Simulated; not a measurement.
# AlB− (quartet): one geometry, many settings at distance B1–Al2 = 2.806 Å, part 2 of 2

Gaussian basis; the settings change from run to run. Earlier steps stand in the parts before.

### Step 4. MRCISD+Q(relaxed)(5,8)/def2-SVP

Input file in.yaml:

```yaml
crystal:
  periodic: [false, false, false]
  atoms:
    - {symbol: B, position_ang: [0.000000, 0.000000, 0.000000]}
    - {symbol: Al, position_ang: [0.000000, 0.000000, 2.806000]}
basis:
  gaussian: {orbitals: def2-SVP}
total_charge: -1
magnetization: {spin_polarized: false, initial_magnetization: 3}
correlation: {method: fic_mrcisd_q_relaxed, electrons: outside_noble_gas, active_space: {window: {electrons: 5, orbitals: 8}, states: [{multiplicity: 4, weights: [1, 1, 1]}]}}
```

Started as:

```console
$ dft run in.yaml --threads 1 --pin off --events-out ev --progress --plain --max-ram 2393MiB
```

Standard output:

```text
Functional definition: HF
  name "HF"
  cite "Fock, Z. Phys. 61, 126 (1930) doi:10.1007/BF01340294"
  parent pbe
  exchange = exact_x
  correlation = 0
512 factors; integrals over basis functions are off by at most 7.8e-8 eV
mean field evaluation 1: about -7245.1956 eV, gradient 9.0e0 eV
mean field evaluation 2: about -7245.1998 eV, gradient 9.0e0 eV
mean field evaluation 4: about -7246.5640 eV, gradient 2.0e0 eV
mean field evaluation 8: about -7246.6917 eV, gradient 2.0e-1 eV
mean field evaluation 16: about -7246.6945 eV, gradient 4.1e-3 eV
mean field evaluation 32: about -7247.0553 eV, gradient 1.0e-3 eV
mean field evaluation 64: about -7245.9685 eV, gradient 1.2e-2 eV
mean field evaluation 96: about -7247.0530 eV, gradient 2.8e-1 eV
mean field evaluation 128: about -7246.5216 eV, gradient 9.0e-1 eV
mean field evaluation 160: about -7246.6945 eV, gradient 1.1e-6 eV
mean field -7247.05526274 eV, -266.3243686754 hartree, gradient 3.8e-6 eV, S^2 3.750000; 17 other end points of the search recorded, 0 dependent functions left out
reference -7247.05526274 eV, -266.3243686754 hartree; 11, 8 occupied and 21, 24 virtual orbitals, 512 factors
state -7248.45699713 eV, -266.3758814638 hartree
state -7247.41581716 eV, -266.3376188056 hartree
state -7247.41581716 eV, -266.3376188056 hartree
contracted CI cycle   1: correlation 0.00000000 eV, 0.0000000000 hartree, residual 8.71e0 eV
contracted CI cycle   2: correlation -2.09248129 eV, -0.0768972691 hartree, residual 1.93e0 eV
contracted CI cycle   3: correlation -2.20921676 eV, -0.0811872184 hartree, residual 8.49e-1 eV
contracted CI cycle   4: correlation -2.23043065 eV, -0.0819668147 hartree, residual 4.71e-1 eV
contracted CI cycle   5: correlation -2.23708256 eV, -0.0822112677 hartree, residual 2.53e-1 eV
contracted CI cycle   6: correlation -2.23912631 eV, -0.0822863743 hartree, residual 1.08e-1 eV
contracted CI cycle   7: correlation -2.23949257 eV, -0.0822998340 hartree, residual 5.31e-2 eV
contracted CI cycle   8: correlation -2.23959036 eV, -0.0823034276 hartree, residual 3.41e-2 eV
contracted CI cycle   9: correlation -2.23962964 eV, -0.0823048712 hartree, residual 2.15e-2 eV
contracted CI cycle  10: correlation -2.23964402 eV, -0.0823053995 hartree, residual 1.13e-2 eV
contracted CI cycle  11: correlation -2.23964773 eV, -0.0823055359 hartree, residual 4.49e-3 eV
contracted CI cycle  12: correlation -2.23964825 eV, -0.0823055551 hartree, residual 1.75e-3 eV
contracted CI cycle  13: correlation -2.23964833 eV, -0.0823055581 hartree, residual 7.91e-4 eV
state -7248.45699713 eV, -266.3758814638 hartree; corrected -7250.89035798 eV, -266.4653058256 hartree
contracted CI cycle   1: correlation 0.00000000 eV, 0.0000000000 hartree, residual 8.81e0 eV
contracted CI cycle   2: correlation -2.15495285 eV, -0.0791930567 hartree, residual 1.93e0 eV
contracted CI cycle   3: correlation -2.27251862 eV, -0.0835135187 hartree, residual 8.09e-1 eV
contracted CI cycle   4: correlation -2.29687505 eV, -0.0844086014 hartree, residual 3.86e-1 eV
contracted CI cycle   5: correlation -2.30181216 eV, -0.0845900366 hartree, residual 1.58e-1 eV
contracted CI cycle   6: correlation -2.30258431 eV, -0.0846184125 hartree, residual 5.72e-2 eV
contracted CI cycle   7: correlation -2.30269779 eV, -0.0846225829 hartree, residual 2.61e-2 eV
contracted CI cycle   8: correlation -2.30272358 eV, -0.0846235308 hartree, residual 1.48e-2 eV
contracted CI cycle   9: correlation -2.30273141 eV, -0.0846238185 hartree, residual 8.73e-3 eV
contracted CI cycle  10: correlation -2.30273405 eV, -0.0846239155 hartree, residual 3.88e-3 eV
contracted CI cycle  11: correlation -2.30273454 eV, -0.0846239333 hartree, residual 1.52e-3 eV
contracted CI cycle  12: correlation -2.30273461 eV, -0.0846239362 hartree, residual 6.48e-4 eV
contracted CI cycle   1: correlation -0.00000000 eV, -0.0000000000 hartree, residual 8.81e0 eV
contracted CI cycle   2: correlation -2.15495285 eV, -0.0791930567 hartree, residual 1.93e0 eV
contracted CI cycle   3: correlation -2.27476753 eV, -0.0835961647 hartree, residual 7.82e-1 eV
contracted CI cycle   4: correlation -2.29769823 eV, -0.0844388526 hartree, residual 3.59e-1 eV
contracted CI cycle   5: correlation -2.30200317 eV, -0.0845970560 hartree, residual 1.40e-1 eV
contracted CI cycle   6: correlation -2.30260801 eV, -0.0846192834 hartree, residual 5.00e-2 eV
contracted CI cycle   7: correlation -2.30270269 eV, -0.0846227631 hartree, residual 2.40e-2 eV
contracted CI cycle   8: correlation -2.30272572 eV, -0.0846236095 hartree, residual 1.36e-2 eV
contracted CI cycle   9: correlation -2.30273209 eV, -0.0846238436 hartree, residual 7.95e-3 eV
contracted CI cycle  10: correlation -2.30273418 eV, -0.0846239202 hartree, residual 3.40e-3 eV
contracted CI cycle  11: correlation -2.30273457 eV, -0.0846239344 hartree, residual 1.23e-3 eV
state -7247.41581716 eV, -266.3376188056 hartree; corrected -7249.92267431 eV, -266.4297441068 hartree
state -7247.41581716 eV, -266.3376188056 hartree; corrected -7249.92267431 eV, -266.4297441068 hartree
state -7248.17027325 eV, -266.3653445558 hartree
state -7247.24619797 eV, -266.3313854156 hartree
state -7247.21269771 eV, -266.3301543038 hartree
contracted CI cycle   1: correlation 0.00000000 eV, 0.0000000000 hartree, residual 9.37e0 eV
contracted CI cycle   2: correlation -2.31834952 eV, -0.0851977735 hartree, residual 2.03e0 eV
contracted CI cycle   3: correlation -2.44753162 eV, -0.0899451279 hartree, residual 9.74e-1 eV
contracted CI cycle   4: correlation -2.47534365 eV, -0.0909672012 hartree, residual 5.08e-1 eV
contracted CI cycle   5: correlation -2.48259403 eV, -0.0912336477 hartree, residual 2.79e-1 eV
contracted CI cycle   6: correlation -2.48485106 eV, -0.0913165922 hartree, residual 1.37e-1 eV
contracted CI cycle   7: correlation -2.48537011 eV, -0.0913356669 hartree, residual 6.02e-2 eV
contracted CI cycle   8: correlation -2.48547137 eV, -0.0913393882 hartree, residual 3.01e-2 eV
contracted CI cycle   9: correlation -2.48550211 eV, -0.0913405177 hartree, residual 1.55e-2 eV
contracted CI cycle  10: correlation -2.48551193 eV, -0.0913408786 hartree, residual 9.33e-3 eV
contracted CI cycle  11: correlation -2.48551552 eV, -0.0913410105 hartree, residual 5.73e-3 eV
contracted CI cycle  12: correlation -2.48551679 eV, -0.0913410574 hartree, residual 3.55e-3 eV
contracted CI cycle  13: correlation -2.48551729 eV, -0.0913410757 hartree, residual 2.25e-3 eV
contracted CI cycle  14: correlation -2.48551746 eV, -0.0913410820 hartree, residual 1.25e-3 eV
state -7248.17027325 eV, -266.3653445558 hartree; corrected -7250.87873653 eV, -266.4648787452 hartree
contracted CI cycle   1: correlation 0.00000000 eV, 0.0000000000 hartree, residual 9.31e0 eV
contracted CI cycle   2: correlation -2.29344232 eV, -0.0842824508 hartree, residual 1.93e0 eV
contracted CI cycle   3: correlation -2.41676894 eV, -0.0888146204 hartree, residual 8.75e-1 eV
contracted CI cycle   4: correlation -2.44028733 eV, -0.0896789053 hartree, residual 4.12e-1 eV
contracted CI cycle   5: correlation -2.44612878 eV, -0.0898935746 hartree, residual 1.90e-1 eV
contracted CI cycle   6: correlation -2.44706980 eV, -0.0899281564 hartree, residual 8.52e-2 eV
contracted CI cycle   7: correlation -2.44727076 eV, -0.0899355416 hartree, residual 3.78e-2 eV
contracted CI cycle   8: correlation -2.44732178 eV, -0.0899374166 hartree, residual 1.91e-2 eV
contracted CI cycle   9: correlation -2.44733646 eV, -0.0899379560 hartree, residual 1.24e-2 eV
contracted CI cycle  10: correlation -2.44734407 eV, -0.0899382358 hartree, residual 8.79e-3 eV
contracted CI cycle  11: correlation -2.44734794 eV, -0.0899383780 hartree, residual 6.38e-3 eV
contracted CI cycle  12: correlation -2.44734985 eV, -0.0899384480 hartree, residual 4.32e-3 eV
contracted CI cycle  13: correlation -2.44735058 eV, -0.0899384751 hartree, residual 2.74e-3 eV
contracted CI cycle  14: correlation -2.44735083 eV, -0.0899384842 hartree, residual 1.57e-3 eV
contracted CI cycle  15: correlation -2.44735091 eV, -0.0899384869 hartree, residual 7.81e-4 eV
state -7247.24619797 eV, -266.3313854156 hartree; corrected -7249.90558674 eV, -266.4291161500 hartree
contracted CI cycle   1: correlation 0.00000000 eV, 0.0000000000 hartree, residual 9.37e0 eV
contracted CI cycle   2: correlation -2.33128632 eV, -0.0856731921 hartree, residual 1.90e0 eV
contracted CI cycle   3: correlation -2.45249449 eV, -0.0901275101 hartree, residual 8.87e-1 eV
contracted CI cycle   4: correlation -2.47409294 eV, -0.0909212385 hartree, residual 4.78e-1 eV
contracted CI cycle   5: correlation -2.48113984 eV, -0.0911802072 hartree, residual 2.63e-1 eV
contracted CI cycle   6: correlation -2.48355006 eV, -0.0912687815 hartree, residual 1.43e-1 eV
contracted CI cycle   7: correlation -2.48420290 eV, -0.0912927728 hartree, residual 1.01e-1 eV
contracted CI cycle   8: correlation -2.48503983 eV, -0.0913235295 hartree, residual 1.48e-1 eV
contracted CI cycle   9: correlation -2.48921061 eV, -0.0914768028 hartree, residual 4.52e-1 eV
contracted CI cycle  10: correlation -2.47227769 eV, -0.0908545293 hartree, residual 5.92e-1 eV
contracted CI cycle  11: correlation -2.47847710 eV, -0.0910823534 hartree, residual 1.41e-1 eV
contracted CI cycle  12: correlation -2.47918011 eV, -0.0911081885 hartree, residual 6.90e-2 eV
contracted CI cycle  13: correlation -2.47935476 eV, -0.0911146070 hartree, residual 3.88e-2 eV
contracted CI cycle  14: correlation -2.47940125 eV, -0.0911163152 hartree, residual 2.10e-2 eV
contracted CI cycle  15: correlation -2.47941520 eV, -0.0911168279 hartree, residual 1.35e-2 eV
contracted CI cycle  16: correlation -2.47942110 eV, -0.0911170447 hartree, residual 8.17e-3 eV
contracted CI cycle  17: correlation -2.47942407 eV, -0.0911171541 hartree, residual 6.24e-3 eV
contracted CI cycle  18: correlation -2.47942763 eV, -0.0911172848 hartree, residual 9.61e-3 eV
contracted CI cycle  19: correlation -2.47943937 eV, -0.0911177161 hartree, residual 2.20e-2 eV
contracted CI cycle  20: correlation -2.47934269 eV, -0.0911141634 hartree, residual 6.99e-2 eV
contracted CI cycle  21: correlation -2.47940078 eV, -0.0911162979 hartree, residual 1.21e-2 eV
contracted CI cycle  22: correlation -2.47940557 eV, -0.0911164742 hartree, residual 5.78e-3 eV
contracted CI cycle  23: correlation -2.47940684 eV, -0.0911165207 hartree, residual 3.42e-3 eV
contracted CI cycle  24: correlation -2.47940728 eV, -0.0911165371 hartree, residual 2.17e-3 eV
contracted CI cycle  25: correlation -2.47940744 eV, -0.0911165429 hartree, residual 1.51e-3 eV
contracted CI cycle  26: correlation -2.47940752 eV, -0.0911165456 hartree, residual 8.76e-4 eV
state -7247.21269771 eV, -266.3301543038 hartree; corrected -7249.90768504 eV, -266.4291932613 hartree
state -7248.45699713 eV, -266.3758814638 hartree; corrected -7250.89035798 eV, -266.4653058256 hartree
state -7247.41581716 eV, -266.3376188056 hartree; corrected -7249.92267431 eV, -266.4297441068 hartree
state -7247.41581716 eV, -266.3376188056 hartree; corrected -7249.92267431 eV, -266.4297441068 hartree
2 active orbitals were swapped for others, from the solution at -7247.54302164 eV, -266.3422934843 hartree to that at -7247.76269926 eV, -266.3503664878 hartree; typed "places" are swapped only where nearly empty or full, and so, without "given_window_search", are "orbital_numbers", "shells" and a window whose orbitals a file names under [Active]
Total energy: -7250.24523553 eV, -266.4415980131 hartree
```

Run time: 27 s. Hardware: 1 thread of Arm Neoverse V1, shared host.

From the report: 160 determinants; active occupations (of the averaged states) 1.92, 0.99, 0.65, 0.65, 0.37, 0.37, 0.03, 0.01.

### Step 5. CCSDT(Q) on UHF/def2-SVPD

Input file in.yaml:

```yaml
crystal:
  periodic: [false, false, false]
  atoms:
    - {symbol: B, position_ang: [0.000000, 0.000000, 0.000000]}
    - {symbol: Al, position_ang: [0.000000, 0.000000, 2.806000]}
basis:
  gaussian: {orbitals: def2-SVPD}
total_charge: -1
magnetization: {spin_polarized: true, initial_magnetization: 3}
correlation: {method: ccsdt_q, electrons: outside_noble_gas}
scf: {lower_state_search: off}
output: {forces: true}
```

Launched as before.

Standard output:

```text
Functional definition: HF
  name "HF"
  cite "Fock, Z. Phys. 61, 126 (1930) doi:10.1007/BF01340294"
  parent pbe
  exchange = exact_x
  correlation = 0
these checks for a lower state are left out or cut short: starts, cluster_reference, orbital_swaps, neighbouring_geometries, increment
694 factors; integrals over basis functions are off by at most 1.5e-7 eV
mean field evaluation 1: about -7245.9085 eV, gradient 6.4e0 eV
mean field evaluation 2: about -7245.9099 eV, gradient 6.4e0 eV
mean field evaluation 4: about -7246.7534 eV, gradient 1.6e0 eV
mean field evaluation 8: about -7246.8559 eV, gradient 2.2e-1 eV
mean field evaluation 16: about -7246.8602 eV, gradient 7.3e-3 eV
mean field -7247.27558795 eV, -266.3324654773 hartree, gradient 9.2e-6 eV, S^2 3.777430; 0 other end points of the search recorded, 0 dependent functions left out
6 core orbitals not correlated: weight in the atoms' cores, before any rotation towards them, 1.000 or more for the frozen orbitals, at most 0.000 for the correlated occupied ones
reference -7247.27558795 eV, -266.3324654773 hartree; 5, 2 occupied and 33, 36 virtual orbitals, 694 factors
second order -2.53551713 eV of doubles, -0.00000000 eV of singles
cycle   1  -3.12900062 eV  change   -5.9e-1 eV  update   1.1e-1
cycle   2  -3.57249198 eV  change   -4.4e-1 eV  update   6.3e-2
cycle   3  -3.71684306 eV  change   -1.4e-1 eV  update   4.8e-2
cycle   4  -3.78582974 eV  change   -6.9e-2 eV  update   3.6e-2
cycle   5  -3.85389358 eV  change   -6.8e-2 eV  update   2.9e-2
cycle   6  -3.92832404 eV  change   -7.4e-2 eV  update   2.3e-2
cycle   7  -3.95035953 eV  change   -2.2e-2 eV  update   1.5e-2
cycle   8  -3.98196138 eV  change   -3.2e-2 eV  update   1.1e-2
cycle   9  -4.00731467 eV  change   -2.5e-2 eV  update   6.9e-3
cycle  10  -3.99592310 eV  change    1.1e-2 eV  update   4.3e-3
cycle  11  -4.00389344 eV  change   -8.0e-3 eV  update   2.8e-3
cycle  12  -4.00952471 eV  change   -5.6e-3 eV  update   1.4e-3
cycle  13  -4.00895416 eV  change    5.7e-4 eV  update   8.9e-4
cycle  14  -4.00960438 eV  change   -6.5e-4 eV  update   4.9e-4
cycle  15  -4.00991033 eV  change   -3.1e-4 eV  update   2.6e-4
cycle  16  -4.00958597 eV  change    3.2e-4 eV  update   1.4e-4
cycle  17  -4.00970125 eV  change   -1.2e-4 eV  update   8.1e-5
cycle  18  -4.00971601 eV  change   -1.5e-5 eV  update   5.4e-5
cycle  19  -4.00975672 eV  change   -4.1e-5 eV  update   3.1e-5
cycle  20  -4.00977262 eV  change   -1.6e-5 eV  update   1.4e-5
cycle  21  -4.00976968 eV  change    2.9e-6 eV  update   9.3e-6
cycle  22  -4.00977353 eV  change   -3.9e-6 eV  update   6.6e-6
cycle  23  -4.00977428 eV  change   -7.5e-7 eV  update   2.9e-6
cycle  24  -4.00977384 eV  change    4.4e-7 eV  update   2.0e-6
cycle  25  -4.00977505 eV  change   -1.2e-6 eV  update   1.2e-6
cycle  26  -4.00977483 eV  change    2.2e-7 eV  update   6.8e-7
cycle  27  -4.00977452 eV  change    3.0e-7 eV  update   4.5e-7
cycle  28  -4.00977422 eV  change    3.0e-7 eV  update   3.0e-7
cycle  29  -4.00977404 eV  change    1.9e-7 eV  update   1.9e-7
perturbative correction -0.05289927 eV, -0.0019440122 hartree
the calculation of the forces begins
Total energy: -7251.33826125 eV, -266.4817659674 hartree
Atom 0 at     0.000000     0.000000     0.000000 Å, force    -0.000000    -0.000000     1.768804 eV/Å
Atom 1 at     0.000000     0.000000     2.806000 Å, force     0.000000    -0.000000    -1.768804 eV/Å
Dipole moment:    -0.000000     0.000000     0.669935 e Å
Checks for a lower state left out: starts, cluster_reference, orbital_swaps, neighbouring_geometries, increment
```

Run time: 89 s. Hardware: 1 thread of Arm Neoverse V1, shared host; peak memory 0.88 GiB.

From the report: ⟨S²⟩ of the determinant 3.777 (pure quartet: 3.75); correlation -4.0627 eV; T1 0.150; largest double amplitude 0.29.

### Step 6. All runs side by side

```
                                                   level         correlated  functions  energy (eV)  time
                             CCSDT(Q)/B on UHF/6-31++G**  outside noble gas         42   -7253.5938  71 s
                             CCSD(T) on ROHF/aug-cc-pVDZ  outside noble gas         50   -7254.5317   9 s
MRCISD+Q(relaxed)(5,8)/def2-SVP (mean of several states)  outside noble gas         32   -7250.2452  27 s
                               CCSDT(Q) on UHF/def2-SVPD  outside noble gas         44   -7251.3383  89 s
```

### Step 7. What came out

This closing draws on all 2 parts.

| quantity | value |
| --- | --- |
| runs | 4 |
| quickest | CCSD(T) on ROHF/aug-cc-pVDZ, 9 s |
| slowest | CCSDT(Q) on UHF/def2-SVPD, 89 s |

**Reading.** Total energies in different bases, with other cores or another treatment of relativity can't be set against each other. CCSDT(Q) on UHF/def2-SVPD took 10 times as long as CCSD(T) on ROHF/aug-cc-pVDZ; the jobs differ in more than the method.
